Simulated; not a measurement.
Ni (fcc (Cu type)): measured values beside static-lattice DFT from the program (plane waves, PAW), each functional on its own relaxed cell.

Basis and source of the measured values:
- a, V: static lattice; 0 K; static lattice: zero-point anharmonic expansion removed; as given in Daniel Mejia-Rodriguez, S. B. Trickey, Physical review. B. (2018), arXiv:1807.09216
- B₀: static lattice; 0 K; 0 K value with the zero-point phonon effect removed; as given in Daniel Mejia-Rodriguez, S. B. Trickey, Physical review. B. (2018), arXiv:1807.09216
- C11, C12, C44: 0 K or low temperature; 0 K; low-temperature values given for 0 K; zero-point effects included; as given in Changle Li, Song Lu, Levente Vitos, Scripta Materialia (2021), arXiv:2102.01972

| quantity | measured | PBEsol (non-magnetic) | r²SCAN (ferromagnetic) |
|---|---|---|---|
| a (Å) | 3.508 | 3.457 | 3.478 |
| V (Å³/atom) | 10.79 | 10.33 | 10.52 |
| B₀ (GPa) | 192 | 235 | 216 |
| C11 (GPa) | 261 | 307 | 310 |
| C12 (GPa) | 151 | 200 | 173 |
| C44 (GPa) | 132 | 144 | 147 |

Errors where the measurement is reduced to the static lattice: a: PBEsol -1.5 %, r²SCAN -0.9 %; V: PBEsol -4.3 %, r²SCAN -2.5 %; B₀: PBEsol 21.8 %, r²SCAN 12.4 %.

Where the basis is not the static lattice, differences also hold thermal and zero-point effects, which the calculations leave out.

Spin orders computed, not proven ground states: Ni, fcc (Cu type) with r²SCAN ferromagnetic. Began spin-polarised and lost the moments: Ni, fcc (Cu type) with PBEsol. Nickel is a ferromagnet, also in PBEsol, so that column describes the wrong magnetic state, and its errors are not those of the functional alone; nor do the two columns compare the functionals on equal terms. All cells were relaxed under the symmetry of their starts (and spin orders); stability against distortions was not tested throughout.

Potentials: the later of the program's two PAW sets.

The program is a plane-wave DFT code.
